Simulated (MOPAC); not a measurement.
Input file for MOPAC: AM1 on C2H2 (SMILES C#C).

```
AM1 1SCF PRECISE CHARGE=0 THREADS=1
C2H2

C     -0.36684336 1    -0.09415075 1     0.76662074 1
C     -0.26250146 1    -1.05475692 1     0.05944209 1
H     -0.44791120 1     0.75045712 1     1.40921915 1
H     -0.17604532 1    -1.90233454 1    -0.57582001 1
```

It printed:

```
*******************************************************************************
 **                                                                           **
 **                              MOPAC v23.2.5                                **
 **                                                                           **
 *******************************************************************************
 ** MOPAC's Digital Object Identifier: https://doi.org/10.5281/zenodo.6511958 **
 **                                                                           **
 ** Please cite the open-source release paper for use of this MOPAC version:  **
 ** J. E. Moussa and J. J. P. Stewart (2026)                                  **
 ** MOPAC: An open-source semiempirical molecular orbital program             **
 ** J. Open Source Softw., 11(119), 8025, https://doi.org/10.21105/joss.08025 **
 *******************************************************************************

                              AM1 CALCULATION RESULTS

 *******************************************************************************
 *  AM1        - The AM1 Hamiltonian to be used
 *
 *
 *
 *                 CHARGE ON SYSTEM = 0
 *
 *
 *
 *  PRECISE    - TIGHTER CRITERIA TO BE USED
 *  1SCF       - DO 1 SCF AND THEN STOP
 *  THREADS=1  - MULTI-THREADING NOT USED
 *  T=         - A TIME OF 172800.0 SECONDS REQUESTED
 *  DUMP=N     - RESTART FILE WRITTEN EVERY 7200.0 SECONDS REQUESTED
 *******************************************************************************
AM1 1SCF PRECISE CHARGE=0 THREADS=1
 C2H2

   ATOM   CHEMICAL          X               Y               Z
  NUMBER   SYMBOL      (ANGSTROMS)     (ANGSTROMS)     (ANGSTROMS)

     1       C         -0.36684336  *  -0.09415075  *   0.76662074  *
     2       C         -0.26250146  *  -1.05475692  *   0.05944209  *
     3       H         -0.44791120  *   0.75045712  *   1.40921915  *
     4       H         -0.17604532  *  -1.90233454  *  -0.57582001  *



          CARTESIAN COORDINATES

    NO.       ATOM           X           Y           Z

     1         C         -0.3668     -0.0942      0.7666
     2         C         -0.2625     -1.0548      0.0594
     3         H         -0.4479      0.7505      1.4092
     4         H         -0.1760     -1.9023     -0.5758

  H: (AM1): M.J.S. DEWAR ET AL, J. AM. CHEM. SOC. 107 3902-3909 (1985)
  C: (AM1): M.J.S. DEWAR ET AL, J. AM. CHEM. SOC. 107 3902-3909 (1985)

           Empirical Formula: C2 H2  =     4 atoms



      MOLECULAR POINT GROUP   :   D2h


      RHF CALCULATION, NO. OF DOUBLY OCCUPIED LEVELS = 5


 -------------------------------------------------------------------------------
 AM1 1SCF PRECISE CHARGE=0 THREADS=1
 C2H2



     1SCF WAS SPECIFIED, SO BFGS WAS NOT USED
     SCF FIELD WAS ACHIEVED


                              AM1 CALCULATION
                                                       MOPAC v23.2.5 Linux




          FINAL HEAT OF FORMATION =         54.80552 KCAL/MOL =     229.30629 KJ/MOL


          COSMO AREA              =         67.08 SQUARE ANGSTROMS
          COSMO VOLUME            =         49.45 CUBIC ANGSTROMS

          IONIZATION POTENTIAL    =         11.479752 EV
          HOMO LUMO ENERGIES (EV) =        -11.480  2.049
          NO. OF FILLED LEVELS    =          5
          MOLECULAR WEIGHT        =         26.0378         POINT GROUP:  D2h

          MOLECULAR DIMENSIONS (Angstroms)

            Atom       Atom       Distance
            H     4    H     3     3.32439
            C     1    C     2     0.01132
            C     1    H     3     0.00010


          SCF CALCULATIONS        =          1





   ATOM   CHEMICAL          X               Y               Z
  NUMBER   SYMBOL      (ANGSTROMS)     (ANGSTROMS)     (ANGSTROMS)

     1       C         -0.36684336  *  -0.09415075  *   0.76662074  *
     2       C         -0.26250146  *  -1.05475692  *   0.05944209  *
     3       H         -0.44791120  *   0.75045712  *   1.40921915  *
     4       H         -0.17604532  *  -1.90233454  *  -0.57582001  *

                             CARTESIAN COORDINATES

   1    C       -0.366843360    -0.094150750     0.766620740
   2    C       -0.262501460    -1.054756920     0.059442090
   3    H       -0.447911200     0.750457120     1.409219150
   4    H       -0.176045320    -1.902334540    -0.575820010


           Empirical Formula: C2 H2  =     4 atoms



      MOLECULAR POINT GROUP   :   D2h


                  EIGENVALUES
 -32.98253 -20.62206 -15.43577 -11.47982 -11.47975   2.04875   2.04940   3.57451
   5.10899   6.73995


              NET ATOMIC CHARGES AND DIPOLE CONTRIBUTIONS

  ATOM NO.   TYPE          CHARGE      No. of ELECS.   s-Pop       p-Pop
    1          C          -0.219012        4.2190     1.26129     2.95772
    2          C          -0.218856        4.2189     1.26093     2.95792
    3          H           0.219082        0.7809     0.78092
    4          H           0.218786        0.7812     0.78121
 DIPOLE           X         Y         Z       TOTAL
 POINT-CHG.     0.006    -0.002     0.009     0.011
 HYBRID         0.000    -0.001    -0.000     0.001
 SUM            0.006    -0.002     0.009     0.011


          ATOMIC ORBITAL ELECTRON POPULATIONS

     Atom    s        px        py        pz
    1  C   1.26129   0.99949   0.97208   0.98615
    2  C   1.26093   0.99956   0.97149   0.98688
    3  H   0.78092
    4  H   0.78121

 **********************
 *                    *
 * JOB ENDED NORMALLY *
 *                    *
 **********************




 == MOPAC DONE ==
```

The run finished.

Cost: roughly 0.020 core-seconds.
